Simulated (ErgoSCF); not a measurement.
# H2O (water): UBLYP/Turbomole-SV

Aim: the energy change on altering one bond length of H2O (water) at UBLYP/Turbomole-SV, from 2 runs. 

The calculation is run with ErgoSCF 3.8.

5 further runs of the same task are left out: 3 that didn't finish, 2 set aside as unsound or not needed.

**What was measured.**

NIST CCCBDB quotes, for the gas: dipole moment 1.85 D.

The results are compared with them further down.

## 1. Starting point

The species is H2O (3 atoms), meant as a singlet with charge 0. SMILES: `O`. The shape is that of a PBE0-D4/def2-TZVP optimisation.

Bond lengths: O1–H2 0.960 Å, O1–H3 0.960 Å. Angles: H2–O1–H3 105.1°.

## 2. A single-point energy at UBLYP/Turbomole-SV

Input file geom.xyz:

```xyz
3
H2O
O     -0.302700     0.200200    -0.140600
H      0.466500     0.548400     0.315300
H     -0.163800    -0.748600    -0.174700
```

Input file run.inp:

```
# BLYP on H2O
set_nthreads(1)
basis = "Turbomole-SV"
scf.force_unrestricted = 1
scf.output_mulliken_pop = 1
scf.use_diagonalization = 1
scf.starting_guess_disturbance = 0.1
scf.max_number_of_iterations = 80
charge = 0
spin_polarization = 0
tmpdir = "."
XC.type = "Turbo"
molecule "geom.xyz"
run "BLYP"
```

On the command line:

```
$ ergo run.inp
```

Log, cut to the lines that bear on the results:

```text
[...]
INDF Weighted mixed functional:
[...]
INSC Energy   1 =        -34.97416305733
[...]
INDE E_LUMO =          0.01978692558
[...]
INSC Energy  23 =        -76.32900384782  ( diff     -0.000000000005471 )
[...]
RESC CONVERGED after  23 iterations.
RESC FINAL ENERGY:        -76.32900384782
RESC FINAL <S2> =          0.00000000000
[...]
INSC SCF: dipole_moment_x [atomic units] =       0.62389626
INSC SCF: dipole_moment_y [atomic units] =      -0.41265284
INSC SCF: dipole_moment_z [atomic units] =       0.28978783
[...]
```

It took 1.6 s on 1 thread of Arm Neoverse N1, shared host; peak memory 0.26 GiB.

## 3. The distorted shape

Input file input.xyz:

```xyz
3

O     -0.918053    -0.078357    -0.505316
H      0.466500     0.548400     0.315300
H     -0.779153    -1.027157    -0.539416
```

Input file input.ego:

```
# single point, H2O
set_nthreads(1)
molecule "input.xyz"
scf.starting_guess_disturbance = 0.1
XC.type = "Turbo"
scf.force_unrestricted = 1
scf.use_diagonalization = 1
scf.output_mulliken_pop = 1
basis = "Turbomole-SV"
scf.max_number_of_iterations = 80
tmpdir = "."
charge = 0
run "BLYP"
```

On the command line:

```
$ ergo input.ego
```

Log, cut to the lines that bear on the results:

```text
[...]
INDF Weighted mixed functional:
[...]
INSC Energy   1 =        -33.43435913075
[...]
INDE E_LUMO =         -0.15436143665
[...]
INSC Energy  33 =        -76.20366192939  ( diff     -0.000000000001123 )
[...]
RESC CONVERGED after  33 iterations.
RESC FINAL ENERGY:        -76.20366192939
RESC FINAL <S2> =          0.00000000797
[...]
INSC SCF: dipole_moment_x [atomic units] =       0.56042358
INSC SCF: dipole_moment_y [atomic units] =      -0.43390248
INSC SCF: dipole_moment_z [atomic units] =       0.25303721
[...]
```

Run time: 2 s. Hardware: 1 thread of Arm Neoverse N1, shared host; peak memory 0.26 GiB.

## 4. Outcome

Level: UBLYP/Turbomole-SV.

| quantity | value |
| --- | --- |
| first shape: total energy | -76.32900 Eh |
| first shape: dipole moment | 2.04 D |
| distorted shape: total energy | -76.20366 Eh |
| distorted shape: dipole moment | 1.91 D |
| energy change with the O1–H2 bond stretched from 0.960 to 1.727 Å | 3.411 eV |

**Reading.** With the O1–H2 bond stretched from 0.960 to 1.727 Å the energy rises by 3.41 eV (329 kJ/mol). The first shape isn't relaxed at this level, so the change isn't measured from a minimum. Experiment gives 1.85 D for the dipole moment (NIST CCCBDB), so the computed value is 0.19 D (10 %) too high. Mulliken charges (distorted shape) run from -0.26 on O1 to +0.15 on H2; they depend strongly on the basis.
